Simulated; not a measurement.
# C3H6F2O: single points with varied inputs

How do the results and run time of C3H6F2O respond when the settings are drawn wide?

Program: an electronic-structure code, Gaussian basis. Level of theory: the settings change from run to run. These are calculated values, not measurements.

### 1 The relaxed structure

The structure was relaxed beforehand with PBE0-D4 in a triple-zeta def2 set.

12 atoms, charge 0, spin multiplicity 1.

Atoms are counted from 1 here; the program's logs count them from 0.

Bond lengths: C1–O2 1.414 Å, C1–H7 1.089 Å, C1–H8 1.096 Å, C1–H9 1.093 Å, O2–C3 1.365 Å, C3–F4 1.383 Å, C3–C5 1.508 Å, C3–H10 1.100 Å, C5–F6 1.374 Å, C5–H11 1.093 Å, C5–H12 1.093 Å. Angles: O2–C1–H7 106.8°, O2–C1–H8 110.7°, O2–C1–H9 111.2°, H7–C1–H8 109.3°, H7–C1–H9 109.5°, H8–C1–H9 109.3°, C1–O2–C3 114.2°, O2–C3–F4 110.6°, O2–C3–C5 107.6°, O2–C3–H10 112.3°, F4–C3–C5 109.0°, F4–C3–H10 105.6°, C5–C3–H10 111.7°, C3–C5–F6 109.6°, C3–C5–H11 109.5°, C3–C5–H12 109.5°, F6–C5–H11 109.2°, F6–C5–H12 109.0° and more.

Geometry (Å):

```xyz
12

C    -1.4583    0.2248   -1.1689
O    -0.2700   -0.3816   -0.6991
C     0.1996    0.1406    0.4718
F    -0.6518   -0.1659    1.5180
C     1.5488   -0.4785    0.7380
F     2.1129    0.1033    1.8472
H    -1.6788   -0.2220   -2.1368
H    -1.3204    1.3055   -1.2919
H    -2.2910    0.0423   -0.4853
H     0.2548    1.2390    0.4462
H     1.4292   -1.5501    0.9168
H     2.2020   -0.3128   -0.1220
```

### 2 SPW92/aug-cc-pVDZ

This run has atoms shaken by 0.15 Å, finite nuclei.

in.yaml reads:

```yaml
crystal:
  periodic: [false, false, false]
  atoms:
    - {symbol: C, position_ang: [-1.427103, 0.277342, -1.213043]}
    - {symbol: O, position_ang: [-0.271962, -0.479576, -0.697487]}
    - {symbol: C, position_ang: [0.258647, 0.178853, 0.500004]}
    - {symbol: F, position_ang: [-0.524645, -0.005142, 1.653298]}
    - {symbol: C, position_ang: [1.614142, -0.521511, 0.683883]}
    - {symbol: F, position_ang: [2.031316, 0.041658, 1.628970]}
    - {symbol: H, position_ang: [-1.892750, -0.173863, -2.256582]}
    - {symbol: H, position_ang: [-1.540090, 1.346053, -1.149972]}
    - {symbol: H, position_ang: [-2.340514, -0.087454, -0.333408]}
    - {symbol: H, position_ang: [0.345572, 1.457806, 0.436387]}
    - {symbol: H, position_ang: [1.455654, -1.972071, 1.031803]}
    - {symbol: H, position_ang: [2.150547, -0.179448, -0.270400]}
basis:
  gaussian: {orbitals: aug-cc-pVDZ, nuclear_model: gaussian}
hamiltonian: {xc: {name: SPW92}}
```

On the command line:

```bash
$ dft run in.yaml --threads 4 --pin off --events-out ev --progress --plain --max-ram 10444MiB
```

Log:

```text
Functional definition: SPW92
  name "SPW92"
  cite "Dirac, Proc. Camb. Phil. Soc. 26, 376 (1930) doi:10.1017/S0305004100016108"
  cite "Slater, Phys. Rev. 81, 385 (1951) doi:10.1103/PhysRev.81.385"
  cite "Perdew & Wang, Phys. Rev. B 45, 13244 (1992) doi:10.1103/PhysRevB.45.13244"
  exchange = slater_x
  correlation = pw_c
1625 factors; their error is unknown
mean field evaluation 1: about -10596.6996 eV, gradient 6.6e1 eV
mean field evaluation 2: about -10571.3148 eV, gradient 1.2e2 eV
mean field evaluation 4: about -10606.8994 eV, gradient 1.1e1 eV
mean field evaluation 8: about -10607.1258 eV, gradient 1.9e-1 eV
mean field evaluation 16: about -10607.0547 eV, gradient 2.5e-4 eV
mean field -10607.05466808 eV, -389.8020693322 hartree, gradient 1.3e-5 eV, S^2 0.000000; 0 other end points of the search recorded, 0 dependent functions left out
reference -10607.05474684 eV, -389.8020722263 hartree; 25, 25 occupied and 167, 167 virtual orbitals, 1625 factors
Total energy: -10607.05474684 eV, -389.8020722263 hartree
```

Run time: 1.4 s. Hardware: 4 threads of Arm Neoverse V1, shared host; peak memory 0.49 GiB.

### 3 rPW86-PBE/aug-pcseg-2

This run has charge -1, multiplicity 2, restricted open-shell orbitals, coordinates scaled by 1.05, a grid of angular degree 11, the search for lower states set to off.

in.yaml reads:

```yaml
crystal:
  periodic: [false, false, false]
  atoms:
    - {symbol: C, position_ang: [-1.531216, 0.235996, -1.227387]}
    - {symbol: O, position_ang: [-0.283476, -0.400663, -0.734068]}
    - {symbol: C, position_ang: [0.209551, 0.147612, 0.495408]}
    - {symbol: F, position_ang: [-0.684424, -0.174191, 1.593883]}
    - {symbol: C, position_ang: [1.626236, -0.502375, 0.774949]}
    - {symbol: F, position_ang: [2.218529, 0.108433, 1.939584]}
    - {symbol: H, position_ang: [-1.762725, -0.233101, -2.243619]}
    - {symbol: H, position_ang: [-1.386409, 1.370816, -1.356535]}
    - {symbol: H, position_ang: [-2.405513, 0.044441, -0.509560]}
    - {symbol: H, position_ang: [0.267503, 1.300973, 0.468519]}
    - {symbol: H, position_ang: [1.500706, -1.627608, 0.962638]}
    - {symbol: H, position_ang: [2.312088, -0.328400, -0.128111]}
basis:
  gaussian: {orbitals: aug-pcseg-2, final_grid: {core_spheres: 5, valence_spheres: 4, degree: 11}}
total_charge: -1
magnetization: {spin_polarized: false, initial_magnetization: 1}
hamiltonian: {xc: {name: rPW86-PBE}}
scf: {lower_state_search: off}
output: {forces: true}
```

Same command.

Log:

```text
Functional definition: rPW86-PBE
  name "rPW86-PBE"
  cite "Murray, Lee & Langreth, J. Chem. Theory Comput. 5, 2754 (2009) doi:10.1021/ct900365q"
  cite "Perdew, Burke & Ernzerhof, Phys. Rev. Lett. 77, 3865 (1996) doi:10.1103/PhysRevLett.77.3865"
  parent pbe
  exchange = rpw86_x
  correlation = pbe_c
these checks for a lower state are left out or cut short: stability, starts, cluster_reference, orbital_swaps, neighbouring_geometries, increment
1567 factors; their error is unknown
mean field evaluation 1: about -10706.5825 eV, gradient 5.0e1 eV
mean field evaluation 2: about -10694.3735 eV, gradient 8.8e1 eV
mean field evaluation 4: about -10712.9149 eV, gradient 1.1e1 eV
mean field evaluation 8: about -10713.1523 eV, gradient 2.8e-1 eV
mean field evaluation 16: about -10713.1680 eV, gradient 1.4e-1 eV
a density is far from that of the atoms, so the factors are made again for it
2602 factors; integrals over basis functions are off by at most 7.4e-4 eV
mean field evaluation 32: about -10713.1687 eV, gradient 1.2e-1 eV
mean field -10713.17053610 eV, -393.7017555539 hartree, gradient 2.8e-6 eV, S^2 0.750000; 0 other end points of the search recorded, 0 dependent functions left out
the calculation of the forces begins
reference -10713.17068659 eV, -393.7017610844 hartree; 26, 25 occupied and 388, 389 virtual orbitals, 2602 factors
Total energy: -10713.17068659 eV, -393.7017610844 hartree
Atom 0 at    -1.531216     0.235996    -1.227387 Å, force    -0.690209     0.376429    -0.297826 eV/Å
Atom 1 at    -0.283476    -0.400663    -0.734068 Å, force    -0.015605     0.846404     1.094492 eV/Å
Atom 2 at     0.209551     0.147612     0.495408 Å, force     0.293056     0.519336    -0.720734 eV/Å
Atom 3 at    -0.684424    -0.174191     1.593883 Å, force     0.599161     0.186546    -0.593480 eV/Å
Atom 4 at     1.626236    -0.502375     0.774949 Å, force    -0.466892    -0.468041    -0.670349 eV/Å
Atom 5 at     2.218529     0.108433     1.939584 Å, force    -0.424214    -0.458914    -0.879531 eV/Å
Atom 6 at    -1.762725    -0.233101    -2.243619 Å, force     0.436137     0.519880     1.313368 eV/Å
Atom 7 at    -1.386409     1.370816    -1.356535 Å, force    -0.117495    -1.498145     0.281587 eV/Å
Atom 8 at    -2.405513     0.044441    -0.509560 Å, force     1.208036     0.188567    -0.795037 eV/Å
Atom 9 at     0.267503     1.300973     0.468519 Å, force    -0.198819    -1.584345     0.104072 eV/Å
Atom 10 at     1.500706    -1.627608     0.962638 Å, force     0.095093     1.549714    -0.179394 eV/Å
Atom 11 at     2.312088    -0.328400    -0.128111 Å, force    -0.718249    -0.177431     1.342832 eV/Å
Dipole moment:     0.073937    -0.883076     1.528061 e Å
Checks for a lower state left out: stability, starts, cluster_reference, orbital_swaps, neighbouring_geometries, increment
```

Wall time 51 s (4 threads of Arm Neoverse V1, shared host); peak memory 2.3 GiB.

Largest force 1.600 eV/Å.

### 4 revPBE0/pcseg-2

in.yaml reads:

```yaml
crystal:
  periodic: [false, false, false]
  atoms:
    - {symbol: C, position_ang: [-1.458301, 0.224758, -1.168940]}
    - {symbol: O, position_ang: [-0.269977, -0.381584, -0.699112]}
    - {symbol: C, position_ang: [0.199573, 0.140583, 0.471817]}
    - {symbol: F, position_ang: [-0.651832, -0.165896, 1.517984]}
    - {symbol: C, position_ang: [1.548797, -0.478452, 0.738047]}
    - {symbol: F, position_ang: [2.112885, 0.103269, 1.847223]}
    - {symbol: H, position_ang: [-1.678786, -0.222001, -2.136780]}
    - {symbol: H, position_ang: [-1.320389, 1.305539, -1.291938]}
    - {symbol: H, position_ang: [-2.290965, 0.042325, -0.485295]}
    - {symbol: H, position_ang: [0.254765, 1.239022, 0.446209]}
    - {symbol: H, position_ang: [1.429243, -1.550103, 0.916798]}
    - {symbol: H, position_ang: [2.201988, -0.312762, -0.122010]}
basis:
  gaussian: {orbitals: pcseg-2}
hamiltonian: {xc: {name: revPBE0}}
```

Same command.

Log:

```text
Functional definition: revPBE0
  name "revPBE0"
  cite "Zhang & Yang, Phys. Rev. Lett. 80, 890 (1998) doi:10.1103/PhysRevLett.80.890"
  cite "Adamo & Barone, J. Chem. Phys. 110, 6158 (1999) doi:10.1063/1.478522"
  cite "Perdew, Burke & Ernzerhof, Phys. Rev. Lett. 77, 3865 (1996) doi:10.1103/PhysRevLett.77.3865"
  parameter a = 0.25
  parameter kappa = 1.245
  parameter beta = 0.06672455060314922
  exchange = (1 - a)*pbe_x(kappa = kappa, mu = beta*pi^2/3) + a*exact_x
  correlation = pbe_c(beta = beta)
1256 factors; their error is unknown
mean field evaluation 1: about -10683.6105 eV, gradient 5.0e1 eV
mean field evaluation 2: about -10683.1739 eV, gradient 5.2e1 eV
mean field evaluation 4: about -10688.4699 eV, gradient 2.5e0 eV
mean field evaluation 8: about -10688.4743 eV, gradient 3.4e-2 eV
mean field evaluation 16: about -10688.4718 eV, gradient 8.6e-5 eV
mean field -10688.47181709 eV, -392.7940943717 hartree, gradient 8.6e-5 eV, S^2 0.000000; 0 other end points of the search recorded, 0 dependent functions left out
reference -10688.47186432 eV, -392.7940961075 hartree; 25, 25 occupied and 239, 239 virtual orbitals, 1256 factors
Total energy: -10688.47186432 eV, -392.7940961075 hartree
```

Run time: 4 s. Hardware: 4 threads of Arm Neoverse V1, shared host; peak memory 0.49 GiB.

### 5 CAM-B3LYP/def2-SVPD

This run has coordinates scaled by 0.96, D3(BJ) with three-body dispersion.

in.yaml reads:

```yaml
crystal:
  periodic: [false, false, false]
  atoms:
    - {symbol: C, position_ang: [-1.399969, 0.215768, -1.122183]}
    - {symbol: O, position_ang: [-0.259178, -0.366321, -0.671148]}
    - {symbol: C, position_ang: [0.191590, 0.134960, 0.452945]}
    - {symbol: F, position_ang: [-0.625759, -0.159260, 1.457265]}
    - {symbol: C, position_ang: [1.486845, -0.459314, 0.708525]}
    - {symbol: F, position_ang: [2.028370, 0.099139, 1.773334]}
    - {symbol: H, position_ang: [-1.611634, -0.213121, -2.051309]}
    - {symbol: H, position_ang: [-1.267574, 1.253318, -1.240260]}
    - {symbol: H, position_ang: [-2.199327, 0.040632, -0.465883]}
    - {symbol: H, position_ang: [0.244574, 1.189461, 0.428360]}
    - {symbol: H, position_ang: [1.372074, -1.488098, 0.880126]}
    - {symbol: H, position_ang: [2.113909, -0.300251, -0.117130]}
basis:
  gaussian: {orbitals: def2-SVPD}
hamiltonian: {xc: {name: CAM-B3LYP}, dispersion: d3bjatm}
output: {forces: true}
```

The command is unchanged.

Log:

```text
Functional definition: CAM-B3LYP
  name "CAM-B3LYP"
  cite "Yanai, Tew & Handy, Chem. Phys. Lett. 393, 51 (2004) doi:10.1016/j.cplett.2004.06.011"
  cite "Iikura, Tsuneda, Yanai & Hirao, J. Chem. Phys. 115, 3540 (2001) doi:10.1063/1.1383587"
  cite "Becke, Phys. Rev. A 38, 3098 (1988) doi:10.1103/PhysRevA.38.3098"
  cite "Lee, Yang & Parr, Phys. Rev. B 37, 785 (1988) doi:10.1103/PhysRevB.37.785"
  cite "Vosko, Wilk & Nusair, Can. J. Phys. 58, 1200 (1980) doi:10.1139/p80-159"
  parameter alpha = 0.19
  parameter beta = 0.46
  parameter omega = 0.33/bohr
  parameter ac = 0.81
  # Exact exchange under (alpha + beta erf(omega r))/r, Becke's under what is left of 1/r.
  exchange = (1 - alpha - beta)*b88_x + beta*b88_x_sr(omega) + alpha*exact_x + beta*exact_x_lr(omega)
  correlation = (1 - ac)*vwn5_c + ac*lyp_c
1446 factors; their error is unknown
566 factors; integrals over basis functions are off by at most 2.3e-5 eV
mean field evaluation 1: about -10673.8708 eV, gradient 4.6e1 eV
mean field evaluation 2: about -10674.4783 eV, gradient 4.5e1 eV
mean field evaluation 4: about -10677.6816 eV, gradient 1.5e0 eV
mean field evaluation 8: about -10677.6799 eV, gradient 1.8e-1 eV
mean field evaluation 16: about -10677.6660 eV, gradient 2.8e-4 eV
mean field -10677.66599273 eV, -392.3969876510 hartree, gradient 6.9e-5 eV, S^2 0.000000; 0 other end points of the search recorded, 0 dependent functions left out
the calculation of the forces begins
reference -10677.66612276 eV, -392.3969924292 hartree; 25, 25 occupied and 152, 152 virtual orbitals, 1446 factors
Total energy: -10677.80653318 eV, -392.4021524173 hartree
Atom 0 at    -1.399969     0.215768    -1.122183 Å, force    -0.303493    -0.038099    -0.365643 eV/Å
Atom 1 at    -0.259178    -0.366321    -0.671148 Å, force     0.727701    -1.741927    -1.705080 eV/Å
Atom 2 at     0.191590     0.134960     0.452945 Å, force     0.644170     0.216768     0.103710 eV/Å
Atom 3 at    -0.625759    -0.159260     1.457265 Å, force    -1.786888    -0.534698     2.220226 eV/Å
Atom 4 at     1.486845    -0.459314     0.708525 Å, force     0.301668    -0.217119    -0.334764 eV/Å
Atom 5 at     2.028370     0.099139     1.773334 Å, force     1.306220     1.187781     2.430063 eV/Å
Atom 6 at    -1.611634    -0.213121    -2.051309 Å, force    -0.567740    -0.721359    -1.795017 eV/Å
Atom 7 at    -1.267574     1.253318    -1.240260 Å, force     0.181016     1.919624    -0.241162 eV/Å
Atom 8 at    -2.199327     0.040632    -0.465883 Å, force    -1.570441    -0.293715     1.181360 eV/Å
Atom 9 at     0.244574     1.189461     0.428360 Å, force     0.186427     1.975071    -0.082431 eV/Å
Atom 10 at     1.372074    -1.488098     0.880126 Å, force    -0.255768    -1.959939     0.201190 eV/Å
Atom 11 at     2.113909    -0.300251    -0.117130 Å, force     1.137128     0.207613    -1.612451 eV/Å
Dipole moment:    -0.126199     0.116756    -0.482710 e Å
```

It took 4.8 s on 4 threads of Arm Neoverse V1, shared host; peak memory 0.56 GiB.

Largest force 3.004 eV/Å, dipole 2.46 D.

### 6 wB97/x2c-TZVPPall

Set apart from the defaults: atoms shaken by 0.08 Å, a grid of angular degree 47, a point charge of -1.00 e beside it.

in.yaml reads:

```yaml
crystal:
  periodic: [false, false, false]
  atoms:
    - {symbol: C, position_ang: [-1.362998, 0.140088, -1.084345]}
    - {symbol: O, position_ang: [-0.190644, -0.383198, -0.757894]}
    - {symbol: C, position_ang: [0.228890, 0.307876, 0.448104]}
    - {symbol: F, position_ang: [-0.600580, -0.140995, 1.541453]}
    - {symbol: C, position_ang: [1.409198, -0.472517, 0.698152]}
    - {symbol: F, position_ang: [2.257982, 0.093485, 1.772621]}
    - {symbol: H, position_ang: [-1.650328, -0.270498, -2.146655]}
    - {symbol: H, position_ang: [-1.323488, 1.077053, -1.312653]}
    - {symbol: H, position_ang: [-2.114961, 0.069164, -0.491424]}
    - {symbol: H, position_ang: [0.226638, 1.369975, 0.452101]}
    - {symbol: H, position_ang: [1.331956, -1.547395, 0.878250]}
    - {symbol: H, position_ang: [2.264021, -0.392469, -0.020092]}
basis:
  gaussian: {orbitals: x2c-TZVPPall, final_grid: {core_spheres: 20, valence_spheres: 16, degree: 47}, point_charges: [{charge: -1.00, position_ang: [7.243, 0.051, -0.390]}]}
hamiltonian: {xc: {name: wB97}}
```

Launched as before.

Log:

```text
Functional definition: wB97
  name "wB97"
  cite "Chai & Head-Gordon, J. Chem. Phys. 128, 084106 (2008) doi:10.1063/1.2834918"
  cite "Becke, J. Chem. Phys. 107, 8554 (1997) doi:10.1063/1.475007"
  parameter omega = 0.4/bohr
  parameter cx1 = 1.13116
  parameter cx2 = -2.74915
  parameter cx3 = 12.0900
  parameter cx4 = -5.71642
  parameter css1 = -2.55352
  parameter css2 = 11.8926
  parameter css3 = -26.9452
  parameter css4 = 17.0927
  parameter cos1 = 3.99051
  parameter cos2 = -17.0066
  parameter cos3 = 1.07292
  parameter cos4 = 8.88211
  # The coefficients of nought are those of the uniform gas.
  exchange = spin_sum(e_x_unif_sr(omega)*poly(b97_u_x, 1, cx1, cx2, cx3, cx4)) + exact_x_lr(omega)
  correlation = spin_sum(e_c_pw_same_spin*poly(b97_u_same, 1, css1, css2, css3, css4))
      + integral(e_c_pw_opposite_spin*poly(b97_u_opposite, 1, cos1, cos2, cos3, cos4))
1357 factors; their error is unknown
411 factors; integrals over basis functions are off by at most 2.1e-5 eV
mean field evaluation 1: about -10693.7476 eV, gradient 4.6e1 eV
mean field evaluation 2: about -10694.7595 eV, gradient 4.5e1 eV
mean field evaluation 4: about -10697.4304 eV, gradient 1.9e0 eV
mean field evaluation 8: about -10697.4377 eV, gradient 4.3e-2 eV
mean field evaluation 16: about -10697.3969 eV, gradient 2.9e-4 eV
mean field -10697.39692381 eV, -393.1220859940 hartree, gradient 6.5e-5 eV, S^2 0.000000; 0 other end points of the search recorded, 0 dependent functions left out
reference -10697.39691385 eV, -393.1220856279 hartree; 25, 25 occupied and 245, 245 virtual orbitals, 1357 factors
Total energy: -10697.39691385 eV, -393.1220856279 hartree
Relativity: scalar
```

It took 7 s on 4 threads of Arm Neoverse V1, shared host; peak memory 0.51 GiB.

### 7 r2SCAN0/cc-pVTZ

Options: multiplicity 3, a point charge of 2.00 e beside it, D3(BJ) dispersion.

in.yaml reads:

```yaml
crystal:
  periodic: [false, false, false]
  atoms:
    - {symbol: C, position_ang: [-1.458301, 0.224758, -1.168940]}
    - {symbol: O, position_ang: [-0.269977, -0.381584, -0.699112]}
    - {symbol: C, position_ang: [0.199573, 0.140583, 0.471817]}
    - {symbol: F, position_ang: [-0.651832, -0.165896, 1.517984]}
    - {symbol: C, position_ang: [1.548797, -0.478452, 0.738047]}
    - {symbol: F, position_ang: [2.112885, 0.103269, 1.847223]}
    - {symbol: H, position_ang: [-1.678786, -0.222001, -2.136780]}
    - {symbol: H, position_ang: [-1.320389, 1.305539, -1.291938]}
    - {symbol: H, position_ang: [-2.290965, 0.042325, -0.485295]}
    - {symbol: H, position_ang: [0.254765, 1.239022, 0.446209]}
    - {symbol: H, position_ang: [1.429243, -1.550103, 0.916798]}
    - {symbol: H, position_ang: [2.201988, -0.312762, -0.122010]}
basis:
  gaussian: {orbitals: cc-pVTZ, point_charges: [{charge: 2.00, position_ang: [6.928, -0.766, 0.017]}]}
magnetization: {spin_polarized: true, initial_magnetization: 2}
hamiltonian: {xc: {name: r2SCAN0}, dispersion: d3bj}
output: {forces: true}
```

Launched as before.

Log:

```text
Warning: the engine holds no damping parameters fitted to this dispersion correction and functional, so the run takes those fitted to r2scan0 beside the three-body term, which d3bj leaves out (hamiltonian.dispersion, under Limitations)
Functional definition: r2SCAN0
  name "r2SCAN0"
  cite "Bursch, Neugebauer, Ehlert & Grimme, J. Chem. Phys. 156, 134105 (2022) doi:10.1063/5.0086040"
  cite "Furness, Kaplan, Ning, Perdew & Sun, J. Phys. Chem. Lett. 11, 8208 (2020) doi:10.1021/acs.jpclett.0c02405"
  cite "Furness, Kaplan, Ning, Perdew & Sun, J. Phys. Chem. Lett. 11, 9248 (2020) doi:10.1021/acs.jpclett.0c03077"
  parent r2scan
  parameter a = 0.25
  parameter k0 = 0.174
  parameter k1 = 0.065
  parameter a1 = 4.9479
  exchange = (1 - a)*r2scan_x(k0 = k0, k1 = k1, a1 = a1) + a*exact_x
  correlation = r2scan_c
1338 factors; their error is unknown
mean field evaluation 1: about -10672.6823 eV, gradient 3.7e1 eV
mean field evaluation 2: about -10653.6622 eV, gradient 7.1e1 eV
mean field evaluation 4: about -10678.2990 eV, gradient 7.1e0 eV
mean field evaluation 8: about -10678.7791 eV, gradient 6.8e-1 eV
mean field evaluation 16: about -10678.8463 eV, gradient 3.4e-1 eV
mean field evaluation 32: about -10678.8735 eV, gradient 3.6e-5 eV
mean field evaluation 64: about -10678.8351 eV, gradient 3.4e-1 eV
mean field -10678.87345398 eV, -392.4413610334 hartree, gradient 1.4e-5 eV, S^2 2.007736; 7 other end points of the search recorded, 0 dependent functions left out
the calculation of the forces begins
reference -10678.87346518 eV, -392.4413614451 hartree; 26, 24 occupied and 238, 240 virtual orbitals, 1338 factors
Total energy: -10678.93308247 eV, -392.4435523401 hartree
Atom 0 at    -1.458301     0.224758    -1.168940 Å, force    -1.072417    -0.640586    -1.731392 eV/Å
Atom 1 at    -0.269977    -0.381584    -0.699112 Å, force    -0.988364     0.610533    -1.186710 eV/Å
Atom 2 at     0.199573     0.140583     0.471817 Å, force     1.779271    -0.620775     4.029953 eV/Å
Atom 3 at    -0.651832    -0.165896     1.517984 Å, force     0.004068     0.419372    -1.207025 eV/Å
Atom 4 at     1.548797    -0.478452     0.738047 Å, force    -0.738666    -0.489143     0.669111 eV/Å
Atom 5 at     2.112885     0.103269     1.847223 Å, force    -0.241697     0.044386     0.034051 eV/Å
Atom 6 at    -1.678786    -0.222001    -2.136780 Å, force     0.168680    -0.081547     0.250988 eV/Å
Atom 7 at    -1.320389     1.305539    -1.291938 Å, force     0.399771     0.062894     0.466905 eV/Å
Atom 8 at    -2.290965     0.042325    -0.485295 Å, force     0.133195     0.054028     0.485504 eV/Å
Atom 9 at     0.254765     1.239022     0.446209 Å, force     0.008045     0.091115    -0.767846 eV/Å
Atom 10 at     1.429243    -1.550103     0.916798 Å, force     0.006450     0.154091    -0.093410 eV/Å
Atom 11 at     2.201988    -0.312762    -0.122010 Å, force     1.107635     0.281748    -0.896938 eV/Å
Dipole moment:    -2.199279     0.077660    -0.407668 e Å
```

Wall time 60 s (4 threads of Arm Neoverse V1, shared host); peak memory 1.3 GiB.

Largest force 4.449 eV/Å, dipole 10.75 D, ⟨S²⟩ 2.008.

[end of part 1 of 2]
